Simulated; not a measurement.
# CHB (singlet): correlated methods under varied settings at distance B1–C2 = 1.521 Å

What do other methods and options give for CHB (singlet) at this geometry, and how long do they take?

Method: the settings change from run to run; program: unnamed code, Gaussian basis.

20 further runs of the same task are left out: 17 that didn't finish, 3 set aside as unsound or not needed.

### 1 The geometry

The geometry derives from a PBE0/def2-TZVP stationary point (not a proven minimum). One bond is set to the value named and the two fragments are kept rigid.

3 atoms, charge 0, spin multiplicity 1.

Atoms are counted from 1 here; the program's logs count them from 0.

Bond lengths: B1–C2 1.521 Å, C2–H3 1.083 Å. Angles: B1–C2–H3 134.1°.

### 2 CCSDT(Q) on RHF/def2-SVP

The input, in.yaml:

```yaml
crystal:
  periodic: [false, false, false]
  atoms:
    - {symbol: B, position_ang: [0.000000, 0.095616, 0.858168]}
    - {symbol: C, position_ang: [0.000000, -0.130262, -0.645966]}
    - {symbol: H, position_ang: [0.000000, 0.526644, -1.507183]}
basis:
  gaussian: {orbitals: def2-SVP}
magnetization: {spin_polarized: false}
correlation: {method: ccsdt_q, electrons: valence}
scf: {lower_state_search: full}
```

On the command line:

```
$ dft run in.yaml --threads 1 --pin off --events-out ev --progress --plain --max-ram 2393MiB
```

What it wrote, cut to the lines that bear on the results:

```text
Functional definition: HF
  name "HF"
  cite "Fock, Z. Phys. 61, 126 (1930) doi:10.1007/BF01340294"
  parent pbe
[...]
587 factors; integrals over basis functions are off by at most 1.8e-7 eV
[...]
mean field -1709.30219502 eV, -62.8156970604 hartree, gradient 1.3e-6 eV, S^2 0.000000; 10 other end points of the search recorded, 0 dependent functions left out; unrestricted orbitals would lower it
[...]
determinant -1709.30219502 eV, -62.8156970604 hartree, with singles and doubles -1714.54022425 eV, -63.0081910841 hartree
determinant -1708.97847826 eV, -62.8038006890 hartree, with singles and doubles -1715.49624073 eV, -63.0433240416 hartree
determinant -1706.07961504 eV, -62.6972694305 hartree, with singles and doubles -1713.39619732 eV, -62.9661488697 hartree
[...]
unrestricted determinant -1711.28172268 eV, -62.8884433599 hartree, S^2 1.5022
2 core orbitals not correlated: weight in the atoms' cores, before any rotation towards them, 1.000 or more for the frozen orbitals, at most 0.000 for the correlated occupied ones
reference -1708.97847826 eV, -62.8038006890 hartree; 4, 4 occupied and 27, 27 virtual orbitals, 587 factors
second order -5.01041776 eV of doubles, -0.00000000 eV of singles
cycle   1  -5.49014281 eV  change   -4.8e-1 eV  update   1.7e-1
[...]
cycle   3  -7.15865908 eV  change    1.8e-7 eV  update   8.7e-8
perturbative correction -0.12869025 eV, -0.0047292793 hartree
WARN: these amplitudes may be one of several solutions (largest doubles amplitude 0.51, level shift 0.00 eV)
Total energy: -1716.26582759 eV, -63.0716058371 hartree
```

Run time: 5.5 s. Hardware: 1 thread of Arm Neoverse V1, shared host.

From the report: correlation -7.2873 eV; T1 0.159; largest double amplitude 0.51. The report flags that the cluster equations may have other roots.

### 3 CASCI(8,4)/6-31G

The input, in.yaml:

```yaml
crystal:
  periodic: [false, false, false]
  atoms:
    - {symbol: B, position_ang: [0.000000, 0.095616, 0.858168]}
    - {symbol: C, position_ang: [0.000000, -0.130262, -0.645966]}
    - {symbol: H, position_ang: [0.000000, 0.526644, -1.507183]}
basis:
  gaussian: {orbitals: 6-31G}
correlation: {active_space: {window: {electrons: 8, orbitals: 4}, fixed_orbitals: true}}
scf: {lower_state_search: off}
output: {forces: true}
```

Launched as before.

What it wrote, cut to the lines that bear on the results:

```text
Functional definition: HF
  name "HF"
  cite "Fock, Z. Phys. 61, 126 (1930) doi:10.1007/BF01340294"
  parent pbe
[...]
285 factors; integrals over basis functions are off by at most 2.7e-4 eV
[...]
mean field -1709.95430145 eV, -62.8396615295 hartree, gradient 2.5e-10 eV, S^2 0.000000; 1 other end points of the search recorded, 0 dependent functions left out
reference -1709.95430145 eV, -62.8396615295 hartree; 6, 6 occupied and 14, 14 virtual orbitals, 285 factors
state -1709.95430145 eV, -62.8396615295 hartree
[...]
Total energy: -1709.95430145 eV, -62.8396615295 hartree
Atom 0 at     0.000000     0.095616     0.858168 Å, force    -0.000000    -0.008152     1.225357 eV/Å
Atom 1 at     0.000000    -0.130262    -0.645966 Å, force     0.000000     0.308281    -1.178824 eV/Å
Atom 2 at     0.000000     0.526644    -1.507183 Å, force     0.000000    -0.300128    -0.046533 eV/Å
Dipole moment:     0.001347     0.287108    -0.564985 e Å
Checks for a lower state left out: starts, cluster_reference, orbital_swaps, neighbouring_geometries, increment
```

Wall time 0.21 s (1 thread of Arm Neoverse V1, shared host).

From the report: 1 determinant; active occupations 2.00, 2.00, 2.00, 2.00. With so small a space the active step adds no correlation: the energy is the mean field's.

### 4 BCCD(T)/cc-pVTZ-DK

The input, in.yaml:

```yaml
crystal:
  periodic: [false, false, false]
  atoms:
    - {symbol: B, position_ang: [0.000000, 0.095616, 0.858168]}
    - {symbol: C, position_ang: [0.000000, -0.130262, -0.645966]}
    - {symbol: H, position_ang: [0.000000, 0.526644, -1.507183]}
basis:
  gaussian: {orbitals: cc-pVTZ-DK}
magnetization: {spin_polarized: false}
hamiltonian: {xc: {name: PBE0}}
correlation: {method: bccd_t, electrons: outside_noble_gas}
output: {forces: true}
```

The command is unchanged.

What it wrote, cut to the lines that bear on the results:

```text
Functional definition: PBE0
  name "PBE0"
  cite "Adamo & Barone, J. Chem. Phys. 110, 6158 (1999) doi:10.1063/1.478522"
  cite "Perdew, Burke & Ernzerhof, Phys. Rev. Lett. 77, 3865 (1996) doi:10.1103/PhysRevLett.77.3865"
  parent pbe
[...]
430 factors; integrals over basis functions are off by at most 1.2e-3 eV
[...]
mean field -1720.55386660 eV, -63.2291883641 hartree, gradient 3.0e-6 eV, S^2 0.000000; 4 other end points of the search recorded, 0 dependent functions left out; unrestricted orbitals would lower it
unrestricted determinant -1713.51190719 eV, -62.9704011293 hartree, S^2 1.3170
2 core orbitals not correlated: weight in the atoms' cores, before any rotation towards them, 1.000 or more for the frozen orbitals, at most 0.000 for the correlated occupied ones
reference -1711.02524508 eV, -62.8790179820 hartree; 4, 4 occupied and 68, 68 virtual orbitals, 430 factors
second order -7.45593211 eV of doubles, -0.25308726 eV of singles
cycle   1  -6.96265781 eV  change    7.4e-1 eV  update   1.8e-1
[...]
cycle  21  -7.76996089 eV  change    2.4e-7 eV  update   9.8e-8
perturbative correction -0.74434369 eV, -0.0273541260 hartree
[...]
Total energy: -1719.53954966 eV, -63.1919129042 hartree
Relativity: scalar
Atom 0 at     0.000000     0.095616     0.858168 Å, force    -0.000000    -0.403257    -3.591705 eV/Å
Atom 1 at     0.000000    -0.130262    -0.645966 Å, force     0.000000     0.203174     3.542356 eV/Å
Atom 2 at     0.000000     0.526644    -1.507183 Å, force     0.000000     0.200083     0.049349 eV/Å
Dipole moment:    -0.000000    -0.007092     0.032341 e Å
```

Run time: 8.5 s. Hardware: 1 thread of Arm Neoverse V1, shared host; peak memory 0.27 GiB.

From the report: correlation -8.5143 eV; largest double amplitude 0.27.

### 5 CCSD(T)/6-31G

The input, in.yaml:

```yaml
crystal:
  periodic: [false, false, false]
  atoms:
    - {symbol: B, position_ang: [0.000000, 0.095616, 0.858168]}
    - {symbol: C, position_ang: [0.000000, -0.130262, -0.645966]}
    - {symbol: H, position_ang: [0.000000, 0.526644, -1.507183]}
basis:
  gaussian: {orbitals: 6-31G}
magnetization: {spin_polarized: false}
hamiltonian: {xc: {name: PBE}}
correlation: {method: ccsd_t, electrons: all}
```

Same command.

What it wrote, cut to the lines that bear on the results:

```text
Functional definition: PBE
  name "PBE"
  cite "Perdew, Burke & Ernzerhof, Phys. Rev. Lett. 77, 3865 (1996) doi:10.1103/PhysRevLett.77.3865"
  parent pbe
[...]
285 factors; integrals over basis functions are off by at most 2.7e-4 eV
[...]
mean field -1719.18162741 eV, -63.1787595043 hartree, gradient 2.6e-6 eV, S^2 0.000000; 6 other end points of the search recorded, 0 dependent functions left out; unrestricted orbitals would lower it
[...]
unrestricted determinant -1711.61145154 eV, -62.9005606721 hartree, S^2 1.3121
reference -1709.02154747 eV, -62.8053834532 hartree; 6, 6 occupied and 14, 14 virtual orbitals, 285 factors
second order -5.45269739 eV of doubles, -0.39359079 eV of singles
cycle   1  -5.02198033 eV  change    8.1e-1 eV  update   1.7e-1
[...]
cycle  15  -5.97532041 eV  change    1.2e-5 eV  update   7.3e-6
perturbative correction -0.52147835 eV, -0.0191639761 hartree
Total energy: -1715.51834623 eV, -63.0441364039 hartree
```

Run time: 1.1 s. Hardware: 1 thread of Arm Neoverse V1, shared host.

From the report: correlation -6.4968 eV; T1 0.019; largest double amplitude 0.36. The orbitals are Kohn-Sham ones, so correlation energy and T1 don't compare with those on Hartree-Fock orbitals.

### 6 FCI/STO-3G

The input, in.yaml:

```yaml
crystal:
  periodic: [false, false, false]
  atoms:
    - {symbol: B, position_ang: [0.000000, 0.095616, 0.858168]}
    - {symbol: C, position_ang: [0.000000, -0.130262, -0.645966]}
    - {symbol: H, position_ang: [0.000000, 0.526644, -1.507183]}
basis:
  gaussian: {orbitals: STO-3G, point_charges: [{charge: 0.50, position_ang: [3.594, -0.965, -0.244]}]}
correlation: {method: fci, electrons: outside_noble_gas}
output: {forces: true}
```

Same command.

What it wrote, cut to the lines that bear on the results:

```text
Functional definition: HF
  name "HF"
  cite "Fock, Z. Phys. 61, 126 (1930) doi:10.1007/BF01340294"
  parent pbe
[...]
167 factors; integrals over basis functions are off by at most 2.3e-8 eV
[...]
mean field -1687.24399292 eV, -62.0050730847 hartree, gradient 2.1e-6 eV, S^2 0.000000; 4 other end points of the search recorded, 0 dependent functions left out; unrestricted orbitals would lower it
unrestricted determinant -1689.32814349 eV, -62.0816642055 hartree, S^2 1.3749
2 core orbitals not correlated: weight in the atoms' cores, before any rotation towards them, 1.000 or more for the frozen orbitals, at most 0.000 for the correlated occupied ones
reference -1687.24399292 eV, -62.0050730847 hartree; 4, 4 occupied and 5, 5 virtual orbitals, 167 factors
state -1692.59236838 eV, -62.2016222577 hartree
[...]
Total energy: -1692.59236838 eV, -62.2016222577 hartree
Atom 0 at     0.000000     0.095616     0.858168 Å, force     0.003187    -0.406075    -4.446204 eV/Å
Atom 1 at     0.000000    -0.130262    -0.645966 Å, force     0.014008    -0.657935     5.235382 eV/Å
Atom 2 at     0.000000     0.526644    -1.507183 Å, force     0.029841     1.047431    -0.778101 eV/Å
Dipole moment:    -0.021685     0.014232     0.102250 e Å
```

Run time: 0.36 s. Hardware: 1 thread of Arm Neoverse V1, shared host.

From the report: 15,876 determinants.

### 7 BCCD on UHF/6-31G

The input, in.yaml:

```yaml
crystal:
  periodic: [false, false, false]
  atoms:
    - {symbol: B, position_ang: [0.000000, 0.095616, 0.858168]}
    - {symbol: C, position_ang: [0.000000, -0.130262, -0.645966]}
    - {symbol: H, position_ang: [0.000000, 0.526644, -1.507183]}
basis:
  gaussian: {orbitals: 6-31G}
magnetization: {spin_polarized: true, initial_magnetization: 0}
correlation: {method: bccd, electrons: valence}
scf: {omitted_lower_state_checks: [cluster_reference]}
output: {forces: true}
```

Same command.

What it wrote, cut to the lines that bear on the results:

```text
Functional definition: HF
  name "HF"
  cite "Fock, Z. Phys. 61, 126 (1930) doi:10.1007/BF01340294"
  parent pbe
[...]
285 factors; integrals over basis functions are off by at most 2.7e-4 eV
[...]
mean field -1712.14713694 eV, -62.9202467474 hartree, gradient 2.2e-6 eV, S^2 1.520122; 17 other end points of the search recorded, 0 dependent functions left out
2 core orbitals not correlated: weight in the atoms' cores, before any rotation towards them, 1.000 or more for the frozen orbitals, at most 0.000 for the correlated occupied ones
reference -1712.14713694 eV, -62.9202467474 hartree; 4, 4 occupied and 14, 14 virtual orbitals, 285 factors
second order -2.13974070 eV of doubles, -0.00000000 eV of singles
cycle   1  -2.54046839 eV  change   -4.0e-1 eV  update   7.7e-2
[...]
cycle  35  -3.10516228 eV  change    6.7e-8 eV  update   4.3e-8
WARN: the results are in doubt because among natural orbitals full CI differs from the method by -0.118 eV
[...]
Total energy: -1715.25229921 eV, -63.0343593563 hartree
Atom 0 at     0.000000     0.095616     0.858168 Å, force    -0.000000    -0.715000    -3.493556 eV/Å
Atom 1 at     0.000000    -0.130262    -0.645966 Å, force     0.000000     0.730886     3.908618 eV/Å
Atom 2 at     0.000000     0.526644    -1.507183 Å, force    -0.000000    -0.015887    -0.415062 eV/Å
Dipole moment:     0.000000     0.071713     0.000432 e Å
In doubt: among natural orbitals full CI differs from the method by -0.118 eV
Checks for a lower state left out: cluster_reference
```

It took 1.1 s on 1 thread of Arm Neoverse V1, shared host.

From the report: ⟨S²⟩ of the determinant 1.520 (pure singlet: 0.00); correlation -3.1052 eV; largest double amplitude 0.16. The determinant is far from a pure spin state, so its energy mixes those of several spin states (harmless only where they are near-degenerate, as at dissociation). Mind the lines of doubt at the end of the log.

### 8 MP2 on UHF/STO-3G

The input, in.yaml:

```yaml
crystal:
  periodic: [false, false, false]
  atoms:
    - {symbol: B, position_ang: [0.000000, 0.095616, 0.858168]}
    - {symbol: C, position_ang: [0.000000, -0.130262, -0.645966]}
    - {symbol: H, position_ang: [0.000000, 0.526644, -1.507183]}
basis:
  gaussian: {orbitals: STO-3G, fitting: {mean_field: def2-universal-jkfit}}
magnetization: {spin_polarized: true, initial_magnetization: 0}
correlation: {method: mp2, electrons: outside_noble_gas}
accuracy: high
scf: {lower_state_search: off}
output: {forces: true}
```

Launched as before.

What it wrote, cut to the lines that bear on the results:

```text
Functional definition: HF
  name "HF"
  cite "Fock, Z. Phys. 61, 126 (1930) doi:10.1007/BF01340294"
  parent pbe
[...]
168 factors; integrals over basis functions are off by at most 3.8e-3 eV
[...]
mean field -1690.14484028 eV, -62.1116772589 hartree, gradient 9.8e-9 eV, S^2 1.635710; 3 other end points of the search recorded, 0 dependent functions left out
2 core orbitals not correlated: weight in the atoms' cores, before any rotation towards them, 1.000 or more for the frozen orbitals, at most 0.000 for the correlated occupied ones
reference -1690.14484028 eV, -62.1116772589 hartree; 4, 4 occupied and 5, 5 virtual orbitals, 168 factors
second order -1.12884806 eV of doubles, -0.00000000 eV of singles
[...]
Total energy: -1691.27368834 eV, -62.1531616599 hartree
Atom 0 at     0.000000     0.095616     0.858168 Å, force    -0.000000    -0.700475    -4.705708 eV/Å
Atom 1 at     0.000000    -0.130262    -0.645966 Å, force     0.000000     0.288835     5.231209 eV/Å
Atom 2 at     0.000000     0.526644    -1.507183 Å, force    -0.000000     0.411640    -0.525501 eV/Å
Dipole moment:    -0.000000     0.041045     0.107963 e Å
Checks for a lower state left out: starts, cluster_reference, orbital_swaps, neighbouring_geometries, increment
```

It took 0.12 s on 1 thread of Arm Neoverse V1, shared host.

From the report: ⟨S²⟩ of the determinant 1.636 (pure singlet: 0.00). The determinant is far from a pure spin state, so its energy mixes those of several spin states (harmless only where they are near-degenerate, as at dissociation).

### 9 HF/6-31G

The input, in.yaml:

```yaml
crystal:
  periodic: [false, false, false]
  atoms:
    - {symbol: B, position_ang: [0.000000, 0.095616, 0.858168]}
    - {symbol: C, position_ang: [0.000000, -0.130262, -0.645966]}
    - {symbol: H, position_ang: [0.000000, 0.526644, -1.507183]}
basis:
  gaussian: {orbitals: 6-31G}
magnetization: {spin_polarized: true, initial_magnetization: 0}
hamiltonian: {xc: hf, pseudopotentials: {relativity: none}}
output: {orbitals: {seedname: orbitals}}
```

Launched as before.

What it wrote, cut to the lines that bear on the results:

```text
Functional definition: HF
  name "HF"
  cite "Fock, Z. Phys. 61, 126 (1930) doi:10.1007/BF01340294"
  parent pbe
[...]
285 factors; integrals over basis functions are off by at most 2.7e-4 eV
[...]
mean field -1712.14713694 eV, -62.9202467474 hartree, gradient 1.7e-6 eV, S^2 1.520122; 11 other end points of the search recorded, 0 dependent functions left out
reference -1712.14713694 eV, -62.9202467474 hartree; 6, 6 occupied and 14, 14 virtual orbitals, 285 factors
Total energy: -1712.14713694 eV, -62.9202467474 hartree
```

It took 0.3 s on 1 thread of Arm Neoverse V1, shared host.

From the report: ⟨S²⟩ of the determinant 1.520 (pure singlet: 0.00). The determinant is far from a pure spin state, so its energy mixes those of several spin states (harmless only where they are near-degenerate, as at dissociation).

### 10 CCSD(T) on UHF/def2-SVP

in.yaml, as its differences from that of step 9:

```diff
@@ -7,5 +7,4 @@
 basis:
-  gaussian: {orbitals: 6-31G}
+  gaussian: {orbitals: def2-SVP}
 magnetization: {spin_polarized: true, initial_magnetization: 0}
-hamiltonian: {xc: hf, pseudopotentials: {relativity: none}}
-output: {orbitals: {seedname: orbitals}}
+correlation: {method: ccsd_t, electrons: outside_noble_gas}
```

Launched as before.

What it wrote, cut to the lines that bear on the results:

```text
Functional definition: HF
  name "HF"
  cite "Fock, Z. Phys. 61, 126 (1930) doi:10.1007/BF01340294"
  parent pbe
[...]
345 factors; integrals over basis functions are off by at most 9.5e-4 eV
[...]
mean field -1711.28171013 eV, -62.8884428990 hartree, gradient 2.2e-6 eV, S^2 1.502112; 26 other end points of the search recorded, 0 dependent functions left out
determinant -1711.28171013 eV, -62.8884428990 hartree, with singles and doubles -1715.83880105 eV, -63.0559129014 hartree
determinant -1711.22172761 eV, -62.8862385818 hartree, with singles and doubles -1715.87818168 eV, -63.0573601129 hartree
determinant -1710.92099101 eV, -62.8751867158 hartree, with singles and doubles -1715.80543144 eV, -63.0546865909 hartree
determinant -1710.90142060 eV, -62.8744675163 hartree, with singles and doubles -1715.87463550 eV, -63.0572297931 hartree
determinant -1710.67965671 eV, -62.8663178436 hartree, with singles and doubles -1715.96192282 eV, -63.0604375429 hartree
[...]
determinant -1710.67965671 eV, -62.8663178436 hartree, with singles and doubles -1715.97280595 eV, -63.0608374906 hartree
determinant -1708.97847266 eV, -62.8038004831 hartree, with singles and doubles -1715.52397515 eV, -63.0443432629 hartree
2 core orbitals not correlated: weight in the atoms' cores, before any rotation towards them, 1.000 or more for the frozen orbitals, at most 0.000 for the correlated occupied ones
reference -1710.67965671 eV, -62.8663178437 hartree; 4, 4 occupied and 27, 27 virtual orbitals, 345 factors
second order -4.47938416 eV of doubles, -0.00000000 eV of singles
cycle   1  -5.29314174 eV  change    7.5e-6 eV  update   2.2e-5
cycle   2  -5.29314579 eV  change   -4.0e-6 eV  update   8.0e-6
perturbative correction -0.30431819 eV, -0.0111834872 hartree
WARN: in the space of 8 natural orbitals, full CI finds another state of this spin 0.126 eV below this run's state, or below the method's energy where it doesn't find this run's state
WARN: the results are in doubt because among natural orbitals full CI differs from the method by +0.396 eV
Total energy: -1716.27712069 eV, -63.0720208508 hartree
In doubt: among natural orbitals full CI differs from the method by +0.396 eV
```

Wall time 5.5 s (1 thread of Arm Neoverse V1, shared host).

From the report: ⟨S²⟩ of the determinant 1.030 (pure singlet: 0.00); correlation -5.5975 eV; T1 0.039; largest double amplitude 0.12. The determinant is far from a pure spin state, so its energy mixes those of several spin states (harmless only where they are near-degenerate, as at dissociation). Mind the lines of doubt at the end of the log.

### 11 All runs side by side

Where basis and cores are those of an earlier FCI/6-31G run (-1715.4871 eV), and the state is the same kind, the miss against it is given. † marks a result that the program doubts.

```
                                level         correlated  functions  energy (eV)  from FCI (meV)    time
           CCSDT(Q) on RHF/def2-SVP †            valence         33   -1716.2658                   5.5 s
                     CASCI(8,4)/6-31G                            20   -1709.9543          5532.8  0.21 s
BCCD(T)/cc-pVTZ-DK (on PBE0 orbitals)  outside noble gas         74   -1719.5395                   8.5 s
      CCSD(T)/6-31G (on PBE orbitals)                all         20   -1715.5183                   1.1 s
   FCI/STO-3G (beside a point charge)  outside noble gas         11   -1692.5924                  0.36 s
                  BCCD on UHF/6-31G †            valence         20   -1715.2523           234.8   1.1 s
                    MP2 on UHF/STO-3G  outside noble gas         11   -1691.2737                  0.12 s
                             HF/6-31G                            20   -1712.1471                   0.3 s
            CCSD(T) on UHF/def2-SVP †  outside noble gas         33   -1716.2771                   5.5 s
```

### 12 What came out

| quantity | value |
| --- | --- |
| runs | 9 |
| quickest | MP2 on UHF/STO-3G, 0.12 s |
| slowest | BCCD(T)/cc-pVTZ-DK (on PBE0 orbitals), 8.5 s |

In words: Total energies in different bases, with other cores or another treatment of relativity can't be set against each other. BCCD(T)/cc-pVTZ-DK (on PBE0 orbitals) took 71 times as long as MP2 on UHF/STO-3G; the jobs differ in more than the method. Hartree-Fock, CASSCF and CASCI lack dynamic correlation by design.
